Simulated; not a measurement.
## Data sheet: Mg (DFT)

Mg:
Space group P6₃/mmc (No. 194); a = 3.210 Å, b = 3.210 Å, c = 5.140 Å, α = 90.00°, β = 90.00°, γ = 120.00°

```
atom  site  symmetry       x       y       z
----  ----  --------  ------  ------  ------
Mg      2c      -6m2  0.3333  0.6667  0.2500
```

Space group P6_3/mmc (No. 194), hcp (Mg type); conventional cell a = 3.210 Å, b = 3.210 Å, c = 5.140 Å, α = 90.00°, β = 90.00°, γ = 120.00°.

Method: the unnamed program at the PBE level (PAW). The cell and atoms are relaxed at this level. Other levels are named where they apply.

### Cell and energy

```
Property              Value
---------------  ----------
Volume per atom    22.93 Å³
Density          1.76 g/cm³
```

### Electronic structure

```
Property                                                                    Result
------------------------------------  --------------------------------------------
Electronic character                                             metallic (no gap)
Density of states at the Fermi level  0.41 states/eV per atom (mean over ±0.08 eV)
```

### Mechanics

```
Item                                   Value
----------------------------------  --------
Bulk modulus (Birch–Murnaghan fit)  35.9 GPa
Pressure derivative B′                   4.0
```

Measured values beside these (the calculation is for a static lattice, so differences also hold thermal and zero-point effects unless the basis says static lattice):

| quantity | measured | PBE | basis and source |
|---|---|---|---|
| V (Å³/atom) | 22.65 | 22.93 | static lattice; 0 K; as given in K. Lejaeghere, V. Van Speybroeck, G. Van Oost et al., Critical reviews in solid state and materials sciences (2013), arXiv:1204.2733 |
| B₀ (GPa) | 38.6 | 35.9 | static lattice; 0 K; as given in K. Lejaeghere, V. Van Speybroeck, G. Van Oost et al., Critical reviews in solid state and materials sciences (2013), arXiv:1204.2733 |

Symmetry was held in the PBE relaxation. Axis ratios of metals converge slowly with the k-mesh, so a and c are less sure than the volume.

Potentials: the earlier of the program's two PAW sets.
